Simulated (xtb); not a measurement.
xtb input (GFN2-xTB):

```bash
xtb mol.xyz --gfn 2 --ohess tight --chrg -1 --uhf 0
```
mol.xyz:
```
9

C      0.03198897    -0.16166641     1.31394353
N     -0.01582284     0.66060678     0.16699352
C      0.02706006    -0.22456392    -1.06064700
H      0.06675530     0.45463444     2.20638883
H     -0.92957999    -0.71192246     1.40811078
H      0.82122599     1.20842045     0.13804312
H      0.79185216    -0.92671687    -1.09614052
H      0.08869217     0.45864547    -1.95513806
H     -0.94742698    -0.73607533    -1.15006048
```

Output:

```
-----------------------------------------------------------
     |                   =====================                   |
     |                           x T B                           |
     |                   =====================                   |
     |                         S. Grimme                         |
     |          Mulliken Center for Theoretical Chemistry        |
     |                    University of Bonn                     |
      -----------------------------------------------------------

   xtb is free software: you can redistribute it and/or modify it under
   the terms of the GNU Lesser General Public License as published by
   the Free Software Foundation, either version 3 of the License, or
   (at your option) any later version.

   xtb is distributed in the hope that it will be useful,
   but WITHOUT ANY WARRANTY; without even the implied warranty of
   MERCHANTABILITY or FITNESS FOR A PARTICULAR PURPOSE.  See the
   GNU Lesser General Public License for more details.

   Cite this work as:
   * C. Bannwarth, E. Caldeweyher, S. Ehlert, A. Hansen, P. Pracht,
     J. Seibert, S. Spicher, S. Grimme, WIREs Comput. Mol. Sci., 2020, 11,
     e01493. DOI: 10.1002/wcms.1493

   for GFN2-xTB:
   * C. Bannwarth, S. Ehlert and S. Grimme., J. Chem. Theory Comput., 2019,
     15, 1652-1671. DOI: 10.1021/acs.jctc.8b01176
   for GFN1-xTB:
   * S. Grimme, C. Bannwarth, P. Shushkov, J. Chem. Theory Comput., 2017,
     13, 1989-2009. DOI: 10.1021/acs.jctc.7b00118
   for GFN0-xTB:
   * P. Pracht, E. Caldeweyher, S. Ehlert, S. Grimme, ChemRxiv, 2019, preprint.
     DOI: 10.26434/chemrxiv.8326202.v1
   for GFN-FF:
   * S. Spicher and S. Grimme, Angew. Chem. Int. Ed., 2020, 59, 15665-15673.
     DOI: 10.1002/anie.202004239

   for ALPB and GBSA implicit solvation:
   * S. Ehlert, M. Stahn, S. Spicher, S. Grimme, J. Chem. Theory Comput.,
     2021, 17, 4250-4261. DOI: 10.1021/acs.jctc.1c00471

   for ddCOSMO and CPCM-X implicit solvation:
   * M. Stahn, S. Ehlert, S. Grimme, J. Phys. Chem. A,
     2023, XX, XXXX-XXXX. DOI: 10.1021/acs.jpca.3c04382

   for DFT-D4:
   * E. Caldeweyher, C. Bannwarth and S. Grimme, J. Chem. Phys., 2017,
     147, 034112. DOI: 10.1063/1.4993215
   * E. Caldeweyher, S. Ehlert, A. Hansen, H. Neugebauer, S. Spicher,
     C. Bannwarth and S. Grimme, J. Chem. Phys., 2019, 150, 154122.
     DOI: 10.1063/1.5090222
   * E. Caldeweyher, J.-M. Mewes, S. Ehlert and S. Grimme, Phys. Chem. Chem. Phys.
     2020, 22, 8499-8512. DOI: 10.1039/D0CP00502A

   for sTDA-xTB:
   * S. Grimme and C. Bannwarth, J. Chem. Phys., 2016, 145, 054103.
     DOI: 10.1063/1.4959605

   in the mass-spec context:
   * V. Asgeirsson, C. Bauer and S. Grimme, Chem. Sci., 2017, 8, 4879.
[...]
 * 5 selected distances

     #   Z          #   Z                                           value/Å
     2   7 N        3   6 C                                       1.4368128 (max)
     2   7 N        6   1 H                                       1.0248026 (min)
     3   6 C        7   1 H                                       1.1141566
     3   6 C        8   1 H                                       1.1044979
     3   6 C        9   1 H                                       1.0951469

 * 3 distinct bonds (by element types)

   Z      Z             #   av. dist./Å        max./Å        min./Å
   1 H    6 C           3     1.1046005     1.1141566     1.0951469
   1 H    7 N           1     1.0248026     1.0248026     1.0248026
   6 C    7 N           1     1.4368128     1.4368128     1.4368128

           -------------------------------------------------
Molecule has no symmetry elements
It seems to be the C1 point group
          |               Frequency Printout                |
           -------------------------------------------------
 projected vibrational frequencies (cm⁻¹)
eigval :       -0.00    -0.00    -0.00     0.00     0.00     0.00
eigval :      175.80   223.00   352.10   827.64   894.42  1025.32
eigval :     1053.39  1105.98  1214.18  1264.56  1388.19  1405.11
eigval :     1493.24  1521.26  1531.87  2338.69  2406.21  2634.41
eigval :     2801.54  2928.89  3212.73
 reduced masses (amu)
   1:  9.83   2:  7.37   3:  8.67   4: 10.87   5: 10.68   6: 10.42   7:  1.96   8:  3.08
   9:  8.85  10:  8.51  11:  4.42  12:  3.56  13:  7.52  14:  6.18  15:  4.96  16:  4.54
  17:  3.13  18:  2.49  19:  1.59  20:  1.56  21:  1.94  22:  1.98  23:  1.40  24:  1.69
  25:  1.62  26:  1.58  27:  1.83
 IR intensities (km·mol⁻¹)
   1: 27.58   2:  0.47   3: 31.73   4: 13.35   5: 26.72   6:  3.32   7:  8.62   8:  1.48
   9: 12.30  10: 39.98  11: 28.79  12: 18.00  13: 13.71  14: 15.92  15: 41.44  16: 13.39
  17:  7.95  18: 58.67  19:  5.76  20:  2.48  21: 85.58  22:865.90  23:519.50  24:282.04
  25:242.03  26:108.14  27:139.54
 Raman intensities (Ä⁴*amu⁻¹)
   1:  0.00   2:  0.00   3:  0.00   4:  0.00   5:  0.00   6:  0.00   7:  0.00   8:  0.00
   9:  0.00  10:  0.00  11:  0.00  12:  0.00  13:  0.00  14:  0.00  15:  0.00  16:  0.00
  17:  0.00  18:  0.00  19:  0.00  20:  0.00  21:  0.00  22:  0.00  23:  0.00  24:  0.00
  25:  0.00  26:  0.00  27:  0.00
 output can be read by thermo (or use thermo option).
 writing <g98.out> molden fake output.
 recommended (thermochemical) frequency scaling factor: 1.0
           -------------------------------------------------
          |             Thermodynamic Functions             |
           -------------------------------------------------

c1  symmetry found (for desy threshold:  0.10E+00) used in thermo

          ...................................................
          :                      SETUP                      :
          :.................................................:
          :  # frequencies                          21      :
          :  # imaginary freq.                       0      :
          :  linear?                             false      :
          :  only rotor calc.                    false      :
          :  symmetry                               c1      :
          :  rotational number                       1      :
          :  scaling factor                  1.0000000      :
          :  rotor cutoff                   50.0000000 cm⁻¹ :
          :  imag. cutoff                  -20.0000000 cm⁻¹ :
          :.................................................:

    mode    ω/cm⁻¹     T·S(HO)/kcal·mol⁻¹    T·S(FR)/kcal·mol⁻¹   T·S(vib)
   ------------------------------------------------------------------------
       1    175.80    -0.70737 ( 99.35%)    -0.68340 (  0.65%)    -0.70721
       2    223.00    -0.57681 ( 99.75%)    -0.61310 (  0.25%)    -0.57690
   ------------------------------------------------------------------------

   temp. (K)  partition function   enthalpy   heat capacity  entropy
                                   cal/mol     cal/K/mol   cal/K/mol   J/K/mol
 298.15  VIB   3.45                 1101.805      8.100      6.154
         ROT  0.160E+05              888.752      2.981     22.215
         INT  0.551E+05             1990.557     11.081     28.370
         TR   0.283E+27             1481.254      4.968     37.259
         TOT                        3471.8114    16.0488    65.6288   274.5909

       T/K    H(0)-H(T)+PV         H(T)/Eh          T*S/Eh         G(T)/Eh
   ------------------------------------------------------------------------
    298.15    0.553268E-02    0.779751E-01    0.311824E-01    0.467927E-01
   ------------------------------------------------------------------------

         :::::::::::::::::::::::::::::::::::::::::::::::::::::
         ::                  THERMODYNAMIC                  ::
         :::::::::::::::::::::::::::::::::::::::::::::::::::::
         :: total free energy         -10.264818334349 Eh   ::
Note: The following floating-point exceptions are signalling: IEEE_UNDERFLOW_FLAG IEEE_DENORMAL
normal termination of xtb
         ::.................................................::
         :: total energy              -10.311611026244 Eh   ::
         :: zero point energy           0.072442372170 Eh   ::
         :: G(RRHO) w/o ZPVE           -0.025649680275 Eh   ::
         :: G(RRHO) contrib.            0.046792691895 Eh   ::
         :::::::::::::::::::::::::::::::::::::::::::::::::::::

optimized geometry written to: xtbopt.xyz

           -------------------------------------------------
          | TOTAL ENERGY              -10.311611026244 Eh   |
          | TOTAL ENTHALPY            -10.233635970475 Eh   |
          | TOTAL FREE ENERGY         -10.264818334349 Eh   |
          | GRADIENT NORM               0.000218959703 Eh/α |
          | HOMO-LUMO GAP               7.893221456693 eV   |
           -------------------------------------------------

------------------------------------------------------------------------
------------------------------------------------------------------------
 total:
 SCF:
 ANC optimizer:
 analytical hessian:
```
